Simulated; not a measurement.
# NS (doublet): one geometry, many settings at distance N1–S2 = 1.321 Å

What do other methods and options give for NS (doublet) at this geometry, and how long do they take?

Method: the settings change from run to run; program: unnamed code, Gaussian basis.

27 further runs of the same task are left out: 7 for a known fault of the program, 17 that didn't finish, 3 set aside as unsound or not needed.

## Step 1: The system

The geometry derives from a PBE0/def2-TZVP stationary point (not a proven minimum). One bond is set to the value named and the two fragments are kept rigid.

2 atoms, charge 0, spin multiplicity 2.

Atoms are counted from 1 here; the program's logs count them from 0.

Bond lengths: N1–S2 1.321 Å.

As a file:

```xyz
2
NS
N     0.0000    0.0000    0.0000
S     0.0000    0.0000    1.3210
```

## Step 2: MP2 on ROHF/cc-pVDZ

Input file in.yaml:

```yaml
crystal:
  periodic: [false, false, false]
  atoms:
    - {symbol: N, position_ang: [0.000000, 0.000000, 0.000000]}
    - {symbol: S, position_ang: [0.000000, 0.000000, 1.321000]}
basis:
  gaussian: {orbitals: cc-pVDZ}
magnetization: {spin_polarized: false, initial_magnetization: 1}
correlation: {method: mp2, electrons: outside_noble_gas}
scf: {lower_state_search: full}
output: {forces: true}
```

On the command line:

```console
$ dft run in.yaml --threads 1 --pin off --events-out ev --progress --plain --max-ram 2393MiB
```

The program printed:

```text
Functional definition: HF
  name "HF"
  cite "Fock, Z. Phys. 61, 126 (1930) doi:10.1007/BF01340294"
  parent pbe
  exchange = exact_x
  correlation = 0
330 factors; integrals over basis functions are off by at most 1.4e-3 eV
mean field evaluation 1: about -12294.1628 eV, gradient 2.3e1 eV
mean field evaluation 2: about -12294.1723 eV, gradient 2.3e1 eV
mean field evaluation 4: about -12295.5960 eV, gradient 1.9e0 eV
mean field evaluation 8: about -12295.6208 eV, gradient 6.3e-2 eV
mean field evaluation 16: about -12295.6204 eV, gradient 3.3e-1 eV
mean field evaluation 32: about -12259.8458 eV, gradient 7.7e1 eV
mean field evaluation 64: about -12295.5763 eV, gradient 1.9e0 eV
mean field evaluation 96: about -12295.6208 eV, gradient 4.8e-3 eV
mean field -12295.62084074 eV, -451.8557316259 hartree, gradient 3.4e-6 eV, S^2 0.750000; 7 other end points of the search recorded, 0 dependent functions left out
6 core orbitals not correlated: weight in the atoms' cores, before any rotation towards them, 1.000 or more for the frozen orbitals, at most 0.000 for the correlated occupied ones
reference -12295.62084074 eV, -451.8557316259 hartree; 6, 5 occupied and 20, 21 virtual orbitals, 330 factors
second order -7.25199704 eV of doubles, -0.11997863 eV of singles
the calculation of the forces begins
Total energy: -12302.99281640 eV, -452.1266467348 hartree
Atom 0 at     0.000000     0.000000     0.000000 Å, force     0.000000    -0.000000   -20.785669 eV/Å
Atom 1 at     0.000000     0.000000     1.321000 Å, force    -0.000000    -0.000000    20.785669 eV/Å
Dipole moment:    -0.000000    -0.000000     0.434516 e Å
```

Run time: 0.48 s. Hardware: 1 thread of Intel Xeon Platinum 8488C, shared host.

## Step 3: CISD/cc-pVDZ

Input file in.yaml:

```yaml
crystal:
  periodic: [false, false, false]
  atoms:
    - {symbol: N, position_ang: [0.000000, 0.000000, 0.000000]}
    - {symbol: S, position_ang: [0.000000, 0.000000, 1.321000]}
basis:
  gaussian: {orbitals: cc-pVDZ}
magnetization: {spin_polarized: false, initial_magnetization: 1}
hamiltonian: {pseudopotentials: {relativity: scalar}}
correlation: {active_space: {ras: {orbitals: [5, 1, 20], electrons: 11, max_holes: 2, max_particles: 2}, fixed_orbitals: true}}
```

Launched as before.

The program printed:

```text
Functional definition: HF
  name "HF"
  cite "Fock, Z. Phys. 61, 126 (1930) doi:10.1007/BF01340294"
  parent pbe
  exchange = exact_x
  correlation = 0
330 factors; integrals over basis functions are off by at most 1.4e-3 eV
mean field evaluation 1: about -12321.0688 eV, gradient 2.3e1 eV
mean field evaluation 2: about -12321.0782 eV, gradient 2.3e1 eV
mean field evaluation 4: about -12322.4990 eV, gradient 1.9e0 eV
mean field evaluation 8: about -12322.5241 eV, gradient 6.3e-2 eV
mean field evaluation 16: about -12322.5237 eV, gradient 3.3e-1 eV
mean field -12322.52411654 eV, -452.8444087762 hartree, gradient 3.4e-6 eV, S^2 0.750000; 2 other end points of the search recorded, 0 dependent functions left out
reference -12322.52411654 eV, -452.8444087762 hartree; 12, 11 occupied and 20, 21 virtual orbitals, 330 factors
state -12329.67282350 eV, -453.1071189112 hartree
Total energy: -12329.67282350 eV, -453.1071189112 hartree
Relativity: scalar
```

Wall time 1 s (1 thread of Intel Xeon Platinum 8488C, shared host).

From the report: 7,006 determinants.

## Step 4: CCSD on UHF/cc-pVDZ

Input file in.yaml:

```yaml
crystal:
  periodic: [false, false, false]
  atoms:
    - {symbol: N, position_ang: [0.000000, 0.000000, 0.000000]}
    - {symbol: S, position_ang: [0.000000, 0.000000, 1.321000]}
basis:
  gaussian: {orbitals: cc-pVDZ, fitting: {mean_field: def2-universal-jkfit}}
magnetization: {spin_polarized: true, initial_magnetization: 1}
correlation: {method: ccsd, electrons: outside_noble_gas}
```

The command is unchanged.

The program printed (excerpt; [...] marks lines left out):

```text
Functional definition: HF
  name "HF"
  cite "Fock, Z. Phys. 61, 126 (1930) doi:10.1007/BF01340294"
  parent pbe
[...]
205 factors; integrals over basis functions are off by at most 1.0e-2 eV
[...]
mean field -12295.81970849 eV, -451.8630398812 hartree, gradient 2.5e-6 eV, S^2 0.778720; 4 other end points of the search recorded, 0 dependent functions left out
6 core orbitals not correlated: weight in the atoms' cores, before any rotation towards them, 1.000 or more for the frozen orbitals, at most 0.000 for the correlated occupied ones
reference -12295.81970849 eV, -451.8630398812 hartree; 6, 5 occupied and 20, 21 virtual orbitals, 205 factors
second order -7.01946734 eV of doubles, -0.00000000 eV of singles
cycle   1  -7.19244741 eV  change   -1.7e-1 eV  update   7.2e-2
[...]
cycle  11  -7.50523635 eV  change   -5.7e-7 eV  update   4.9e-6
Total energy: -12303.32494484 eV, -452.1388522298 hartree
```

Run time: 0.42 s. Hardware: 1 thread of Intel Xeon Platinum 8488C, shared host.

From the report: ⟨S²⟩ of the determinant 0.779 (pure doublet: 0.75); correlation -7.5052 eV; T1 0.019; largest double amplitude 0.11.

## Step 5: NEVPT2(3,3)/cc-pVDZ

Input file in.yaml:

```yaml
crystal:
  periodic: [false, false, false]
  atoms:
    - {symbol: N, position_ang: [0.000000, 0.000000, 0.000000]}
    - {symbol: S, position_ang: [0.000000, 0.000000, 1.321000]}
basis:
  gaussian: {orbitals: cc-pVDZ}
magnetization: {spin_polarized: false, initial_magnetization: 1}
correlation: {method: sc_nevpt2, electrons: outside_noble_gas, active_space: {window: {electrons: 3, orbitals: 3}}}
output: {forces: true}
```

Launched as before.

The program printed (excerpt; [...] marks lines left out):

```text
Functional definition: HF
  name "HF"
  cite "Fock, Z. Phys. 61, 126 (1930) doi:10.1007/BF01340294"
  parent pbe
[...]
330 factors; integrals over basis functions are off by at most 1.4e-3 eV
[...]
mean field -12295.62084074 eV, -451.8557316259 hartree, gradient 3.4e-6 eV, S^2 0.750000; 2 other end points of the search recorded, 0 dependent functions left out
reference -12295.62084074 eV, -451.8557316259 hartree; 12, 11 occupied and 20, 21 virtual orbitals, 330 factors
state -12296.30582427 eV, -451.8809043063 hartree
state -12296.30582427 eV, -451.8809043063 hartree; corrected -12303.02478862 eV, -452.1278216920 hartree
[...]
Total energy: -12303.02478862 eV, -452.1278216920 hartree
Atom 0 at     0.000000     0.000000     0.000000 Å, force    -0.000000    -0.000000   -20.346614 eV/Å
Atom 1 at     0.000000     0.000000     1.321000 Å, force     0.000000    -0.000000    20.346614 eV/Å
Dipole moment:     0.000000     0.000000     0.438455 e Å
```

It took 0.51 s on 1 thread of Intel Xeon Platinum 8488C, shared host.

From the report: 5 determinants; active occupations 1.93, 1.00, 0.07.

## Step 6: BCCD on ROHF/cc-pVDZ

Input file in.yaml:

```yaml
crystal:
  periodic: [false, false, false]
  atoms:
    - {symbol: N, position_ang: [0.000000, 0.000000, 0.000000]}
    - {symbol: S, position_ang: [0.000000, 0.000000, 1.321000]}
basis:
  gaussian: {orbitals: cc-pVDZ, point_charges: [{charge: 1.00, position_ang: [4.951, -0.092, -0.783]}]}
magnetization: {spin_polarized: false, initial_magnetization: 1}
correlation: {method: bccd, electrons: all}
scf: {lower_state_search: light}
output: {forces: true}
```

The command is unchanged.

The program printed (excerpt; [...] marks lines left out):

```text
Functional definition: HF
  name "HF"
  cite "Fock, Z. Phys. 61, 126 (1930) doi:10.1007/BF01340294"
  parent pbe
[...]
330 factors; integrals over basis functions are off by at most 1.4e-3 eV
[...]
mean field -12295.71347674 eV, -451.8591359363 hartree, gradient 1.4e-6 eV, S^2 0.750000; 7 other end points of the search recorded, 0 dependent functions left out
[...]
determinant -12295.71347674 eV, -451.8591359363 hartree, with singles and doubles -12303.62678781 eV, -452.1499447542 hartree
determinant -12295.66344250 eV, -451.8572972117 hartree, with singles and doubles -12303.57647092 eV, -452.1480956428 hartree
determinant -12295.71347674 eV, -451.8591359363 hartree, with singles and doubles -12303.62684035 eV, -452.1499466851 hartree
determinant -12295.66344250 eV, -451.8572972117 hartree, with singles and doubles -12303.57652030 eV, -452.1480974575 hartree
reference -12295.71347674 eV, -451.8591359363 hartree; 12, 11 occupied and 20, 21 virtual orbitals, 330 factors
second order -7.50117360 eV of doubles, -0.11947449 eV of singles
cycle   1  -7.90485551 eV  change    8.5e-3 eV  update   5.4e-3
[...]
cycle  15  -7.90534505 eV  change   -2.6e-9 eV  update   1.6e-8
[...]
Total energy: -12303.61882179 eV, -452.1496520086 hartree
Atom 0 at     0.000000     0.000000     0.000000 Å, force     0.186785    -0.003471   -20.232718 eV/Å
Atom 1 at     0.000000     0.000000     1.321000 Å, force    -0.135637     0.002520    20.260819 eV/Å
Dipole moment:    -0.052768     0.000981     0.458532 e Å
```

Wall time 7.5 s (1 thread of Intel Xeon Platinum 8488C, shared host).

From the report: correlation -7.9053 eV; largest double amplitude 0.11.

## Step 7: The runs in one table

Where basis and cores are those of an earlier UCCSDT(Q)/cc-pVDZ run (-12303.6368 eV), and the state is the same kind, the miss against it is given.

| level | correlated | functions | energy (eV) | from UCCSDT(Q) (meV) | time |
| --- | --- | --- | --- | --- | --- |
| MP2 on ROHF/cc-pVDZ | outside noble gas | 32 | -12302.9928 | 644.0 | 0.48 s |
| CISD/cc-pVDZ (relativity set) | outside noble gas | 32 | -12329.6728 |  | 1 s |
| CCSD on UHF/cc-pVDZ | outside noble gas | 32 | -12303.3249 | 311.9 | 0.42 s |
| NEVPT2(3,3)/cc-pVDZ | outside noble gas | 32 | -12303.0248 | 612.0 | 0.51 s |
| BCCD on ROHF/cc-pVDZ (beside a point charge) | all | 32 | -12303.6188 |  | 7.5 s |

## Step 8: Outcome

```
quantity                                                value
    runs                                                    5
quickest                          CCSD on UHF/cc-pVDZ, 0.42 s
 slowest  BCCD on ROHF/cc-pVDZ (beside a point charge), 7.5 s
```

What this shows: Total energies in different bases, with other cores or another treatment of relativity can't be set against each other. BCCD on ROHF/cc-pVDZ (beside a point charge) took 18 times as long as CCSD on UHF/cc-pVDZ; the jobs differ in more than the method. Among the correlated runs with a miss given, it spans +312 to +644 meV.
